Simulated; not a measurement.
## How far a parabola holds: energy against volume of zinc-blende AlSb

We consider zinc-blende AlSb, described by r²SCAN+rVV10 (plane waves, PAW). Numerical settings: plane-wave cutoff 560 eV, 10×10×10 k mesh, Fermi–Dirac smearing 0.01 eV, scalar-relativistic PAW data made under PBE. The cell has no free parameter but its volume, all volumes share cutoff and mesh, and the runs aren't spin-polarised. Energies are free energies at the run's smearing, counted from the lowest row; static lattice.

```
V (Å³/atom)  E (meV/atom)
-----------  ------------
28.018               8.99
28.602               2.17
29.186               0.00
29.769               2.01
30.353               7.79
30.937                  ?
```

The 5 complete rows are fitted with a parabola, E against V. With u = V - 29.2, the rows have u = -1.1820, -0.5980, -0.0140, 0.5690, 1.1530. Least squares gives E = -0.009 - 0.2600·u + 6.1576·u². Residuals (row less fit): 0.089, -0.178, 0.004, 0.173, -0.087; standard error 0.197 (degrees of freedom: 2). The fitted curve has its minimum at V = 29.2, where E = -0.01. Its curvature is d²E/dV² = 2 × 6.1576 meV/Å⁶, so B = V0·d²E/dV² × 0.1602 = 57.7 GPa.

Q: Estimate the missing E (V = 30.937); what did the run itself give?

A: u = 1.7370, so E = -0.009 - 0.2600 × 1.7370 + 6.1576 × 1.7370² = 18.118 meV/atom. The calculation gives 16.94 meV/atom, 1.178 meV/atom below the prediction (7.0 % of the range of E once this row is included). The row lies outside the fitted rows, so this is an extrapolation. From the scatter of the fitted rows alone, a prediction at this place has a standard error of 0.466 meV/atom, so the miss is 2.5 times that.

The residuals are curvature that a parabola lacks, not noise. A solid that stiffens under compression and softens on expansion lies above the parabola at the compressed end and under it at the expanded end, as this row does. A third-order Birch-Murnaghan fit to the whole scan has B0 = 57.3 GPa. Only scans are tabulated whose curvature falls smoothly with volume, and where the parabola meets the shown rows within 5 % of their range and misses the end by 0.1 meV or more.

Measured, for comparison: bulk modulus 58.2 GPa (temperature not stated, no zero-point or thermal correction; as tabulated in Toher et al. (2017), arXiv:1611.05714). Computed less measured: bulk modulus -1.5 %.

Spin–orbit coupling is not included.

The program is a first-principles code.
